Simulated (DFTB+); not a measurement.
DFTB+ input (SCC-DFTB): The folder sk holds the Slater-Koster set scc that CP2K ships.

```
Geometry = xyzFormat {
9

C      0.00214948     0.86797098     0.00149051
C      0.75058129    -0.43583539    -0.00746307
C     -0.75273077    -0.43213559     0.00597256
H      0.01171755     1.45362880     0.91078734
H     -0.00451006     1.45678848    -0.90578946
H      1.25028356    -0.72912596    -0.92080071
H      1.26651116    -0.73228564     0.89577609
H     -1.25388730    -0.72608269     0.91830178
H     -1.27011491    -0.72292301    -0.89827503
}
Driver = GeometryOptimization {
  Optimizer = Rational {}
  MaxSteps = 500
  OutputPrefix = "geo_end"
  Convergence { GradElem = 1e-5 }
}
Hamiltonian = DFTB {
  SCC = Yes
  SCCTolerance = 1e-8
  MaxSCCIterations = 300
  Charge = 0
  SlaterKosterFiles = Type2FileNames {
    Prefix = "sk/"
    Separator = ""
    Suffix = ".spl"
    LowerCaseTypeName = Yes
  }
  MaxAngularMomentum {
    C = "p"
    H = "s"
  }
  Filling = Fermi { Temperature [K] = 0 }
}
ParserOptions { ParserVersion = 14 }
```

Output:

```
|===============================================================================
|
|  DFTB+ development version
|
|  Copyright (C) 2006 - 2025  DFTB+ developers group
|
|===============================================================================
|
|  When publishing results obtained with DFTB+, please cite the following
|  reference:
|
|    Recent Developments in DFTB+, a Software Package for Efficient Atomistic
|    Quantum Mechanical Simulations, J. Phys. Chem. A 129, 5373−5390 (2025).
|    [https://doi.org/10.1021/acs.jpca.5c01146]
|
|  You should also cite additional publications crediting the parametrization
|  data you use. Please consult the documentation of the SK-files for the
|  references.
|
|===============================================================================

Reading input file 'dftb_in.hsd'
Parser version: 14

--------------------------------------------------------------------------------
Reading SK-files:
./sk/cc.spl
./sk/ch.spl
./sk/hh.spl
Done.

Processed input in HSD format written to 'dftb_pin.hsd'

Starting initialization...
--------------------------------------------------------------------------------
Mode:                        Geometry optimisation relaxation
Self consistent charges:     Yes
SCC-tolerance:                 0.100000E-07
Max. scc iterations:                    300
Shell resolved Hubbard:      No
Spin polarisation:           No
Nr. of up electrons:             9.000000
Nr. of down electrons:           9.000000
Periodic boundaries:         No
Electronic solver:           Relatively robust
Mixer:                       Broyden mixer
Mixing parameter:                  0.200000
Nr. of chrg. vec. in memory:            300
Max. SCC-cycles:                        300
Max. nr. of geometry steps:             500
Electronic temperature:              0.100000E-07 H      0.272114E-06 eV
Initial charges:             Set automatically (system chrg:   0.000E+00)
Included shells:             C:  s, p
                             H:  s
Extra options:
                             Mulliken analysis
Force type                   original

--------------------------------------------------------------------------------

[...]
Geometry converged

 Fermi distribution function

Geometry optimization step: 13

********************************************************************************
 iSCC Total electronic   Diff electronic      SCC error
    4   -0.74842863E+01   -0.21849189E-12    0.51828022E-08
********************************************************************************

 Total charge:    -0.00000000

 Atomic gross charges (e)
 Atom           Charge
    1      -0.12899470
    2      -0.12899220
    3      -0.12899220
    4       0.06449706
    5       0.06449709
    6       0.06449619
    7       0.06449627
    8       0.06449620
    9       0.06449628

Nr. of electrons (up):     18.00000000
Atom populations (up)
 Atom       Population
    1       4.12899470
    2       4.12899220
    3       4.12899220
    4       0.93550294
    5       0.93550291
    6       0.93550381
    7       0.93550373
    8       0.93550380
    9       0.93550372

l-shell populations (up)
 Atom Sh.   l       Population
    1   1   0       1.21608435
    1   2   1       2.91291035
    2   1   0       1.21608659
    2   2   1       2.91290562
    3   1   0       1.21608653
    3   2   1       2.91290567
    4   1   0       0.93550294
    5   1   0       0.93550291
    6   1   0       0.93550381
    7   1   0       0.93550373
    8   1   0       0.93550380
    9   1   0       0.93550372

Orbital populations (up)
 Atom Sh.   l   m       Population  Label
    1   1   0   0       1.21608435  s
    1   2   1  -1       0.83413428  p_y
    1   2   1   0       0.94998056  p_z
    1   2   1   1       1.12879550  p_x
    2   1   0   0       1.21608659  s
    2   2   1  -1       1.05451666  p_y
    2   2   1   0       0.94995890  p_z
    2   2   1   1       0.90843005  p_x
    3   1   0   0       1.21608653  s
    3   2   1  -1       1.05577276  p_y
    3   2   1   0       0.94996679  p_z
    3   2   1   1       0.90716612  p_x
    4   1   0   0       0.93550294  s
    5   1   0   0       0.93550291  s
    6   1   0   0       0.93550381  s
    7   1   0   0       0.93550373  s
    8   1   0   0       0.93550380  s
    9   1   0   0       0.93550372  s

Fermi level:                        -0.0617401987 H           -1.6800 eV
Band energy:                        -7.1212218559 H         -193.7783 eV
TS:                                  0.0000000000 H            0.0000 eV
Band free energy (E-TS):            -7.1212218559 H         -193.7783 eV
Extrapolated E(0K):                 -7.1212218559 H         -193.7783 eV
Input / Output electrons (q):     18.0000000000     18.0000000000

Energy H0:                          -7.4877856075 H         -203.7530 eV
Energy SCC:                          0.0034993352 H            0.0952 eV
Total Electronic energy:            -7.4842862723 H         -203.6578 eV
Repulsive energy:                    0.1185937635 H            3.2271 eV
Total energy:                       -7.3656925088 H         -200.4307 eV
Extrapolated to 0:                  -7.3656925088 H         -200.4307 eV
Total Mermin free energy:           -7.3656925088 H         -200.4307 eV
Force related energy:               -7.3656925088 H         -200.4307 eV

Non-constrained calculation

SCC converged

Full geometry written in geo_end.{xyz|gen}

Dipole moment:   -0.00000006    0.00000516    0.00000000 au
Dipole moment:   -0.00000016    0.00001311    0.00000000 Debye

Geometry converged
```
